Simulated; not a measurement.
# CHSi₂+ (singlet): inputs that go wrong

3 inputs are run for CHSi₂+ (singlet) as typed; the log has to tell whether the result can be used and what must change.

Method: the settings change from run to run; program: unnamed code, Gaussian basis.

21 further runs of the same task are left out: 7 that didn't finish, 14 set aside as unsound or not needed.

**1. What is computed**

The geometry is a PBE0/def2-TZVP stationary point (not a proven minimum) of the parent state, kept for this charge and spin.

4 atoms, charge 1, spin multiplicity 1.

Atoms are counted from 1 here; the program's logs count them from 0.

Bond lengths: C1–Si2 1.773 Å, C1–Si3 1.773 Å, C1–H4 1.085 Å, Si2–Si3 2.427 Å. Angles: Si2–C1–Si3 86.4°, Si2–C1–H4 136.8°, Si3–C1–H4 136.8°, C1–Si2–Si3 46.8°, C1–Si3–Si2 46.8°.

As a file:

```xyz
4
charge 1, multiplicity 1
C     0.00000   -1.03330    0.00000
Si    0.00000    0.25896    1.21371
Si    0.00000    0.25896   -1.21371
H     0.00000   -2.11868    0.00000
```

**2. Attempt 1**

Input file in.yaml:

```yaml
crystal:
  periodic: [false, false, false]
  atoms:
    - {symbol: C, position_ang: [0.000000, -1.033304, 0.000000]}
    - {symbol: Si, position_ang: [0.000000, 0.258963, 1.213707]}
    - {symbol: Si, position_ang: [0.000000, 0.258963, -1.213707]}
    - {symbol: H, position_ang: [0.000000, -2.118684, 0.000000]}
basis:
  gaussian: {orbitals: STO-3G}
total_charge: 1
correlation: {method: fic_mrcisd_q, electrons: outside_noble_gas, active_space: {window: {electrons: 2, orbitals: 2}, places: [1, 2]}}
scf: {lower_state_search: light}
```

Command:

```bash
> dft run in.yaml --threads 1 --pin off --events-out ev --progress --plain --max-ram 2393MiB
```

The log of the run:

```text
Error: invalid value for `correlation.active_space`: name one of window, places and ras
```

Run time: 0.03 s. Hardware: 1 thread of Intel Xeon at 2.50GHz, shared host.

**Diagnosis.** The run was refused. The active space is defined twice. Fix: keep one definition.

**3. Attempt 2**

Input file in.yaml:

```yaml
crystal:
  periodic: [false, false, false]
  atoms:
    - {symbol: C, position_ang: [0.000000, -1.033304, 0.000000]}
    - {symbol: Si, position_ang: [0.000000, 0.258963, 1.213707]}
    - {symbol: Si, position_ang: [0.000000, 0.258963, -1.213707]}
    - {symbol: H, position_ang: [0.000000, -2.118684, 0.000000]}
basis:
  gaussian: {orbitals: cc-pVDZ}
total_charge: 1
magnetization: {spin_polarized: false}
correlation: {method: CCSDT(Q), electrons: all}
output: {forces: true}
```

Launched as before.

The log of the run:

```text
Error: YAML parse error: error: line 12 column 23: unknown variant `CCSDT(Q)`, expected one of mp2, rpa, ccsd, ccsd_t, bccd, bccd_t, ccsdt, ccsdt_q, ccsdt_q_b, ccsdtq, fci, sc_nevpt2, fic_nevpt4_sd, fic_mrcisd_q, fic_mrcisd_q_relaxed
  --> <input>:12:23
   |
10 | total_charge: 1
11 | magnetization: {spin_polarized: false}
12 | correlation: {method: CCSDT(Q), electrons: all}
   |                       ^ unknown variant `CCSDT(Q)`, expected one of mp2, rpa, ccsd, ccsd_t, bccd, bccd_t, ccsdt, ccsdt_q, ccsdt_q_b, ccsdtq, fci, sc_nevpt2, fic_nevpt4_sd, fic_mrcisd_q, fic_mrcisd_q_relaxed
13 | output: {forces: true}
   |
```

Run time: 0.04 s. Hardware: 1 thread of Intel Xeon at 2.50GHz, shared host.

**Diagnosis.** The run was refused. The method's name isn't one that the program knows. Fix: name one from the list in the message.

**4. Attempt 3**

Input file in.yaml:

```yaml
crystal:
  periodic: [false, false, false]
  atoms:
    - {symbol: C, position_ang: [0.000000, -1.952635, 0.000000]}
    - {symbol: Si, position_ang: [0.000000, 0.489362, 2.293542]}
    - {symbol: Si, position_ang: [0.000000, 0.489362, -2.293542]}
    - {symbol: H, position_ang: [0.000000, -4.003677, 0.000000]}
basis:
  gaussian: {orbitals: def2-SVPD}
total_charge: 1
magnetization: {spin_polarized: false}
hamiltonian: {xc: hf}
output: {orbitals: {seedname: orbitals}}
```

Launched as before.

The log of the run, cut to the lines that bear on the results:

```text
Functional definition: HF
  name "HF"
  cite "Fock, Z. Phys. 61, 126 (1930) doi:10.1007/BF01340294"
  parent pbe
[...]
847 factors; their error is unknown
[...]
mean field -16740.52181268 eV, -615.2028294827 hartree, gradient 1.4e-5 eV, S^2 0.000000; 9 other end points of the search recorded, 0 dependent functions left out
reference -16740.52181268 eV, -615.2028294827 hartree; 17, 17 occupied and 59, 59 virtual orbitals, 847 factors
Total energy: -16740.52181268 eV, -615.2028294827 hartree
```

Wall time 16 s (1 thread of Intel Xeon at 2.50GHz, shared host).

What is wrong: The run converged, which proves nothing about the input. The coordinates are scaled by the bohr-ångström factor. The shortest distance is 2.05 Å, against 1.09 Å in the geometry of step 1. Its energy belongs to another geometry. Cure: restore the coordinates in ångström.

**5. Summary**

```csv
attempt,level,ended,cause,time
1,"MRCISD+Q(2,2)/STO-3G",refused,the active space is defined twice,0.03 s
2,'CCSDT(Q)'/cc-pVDZ,refused,the method's name isn't one that the program knows,0.04 s
3,HF/def2-SVPD,converged,the coordinates are scaled by the bohr-ångström factor,16 s
```

2 refused, 1 converged. The input that converges on a wrong geometry or spin is the dangerous one: no error points at it, so geometry and ⟨S²⟩ have to be checked.
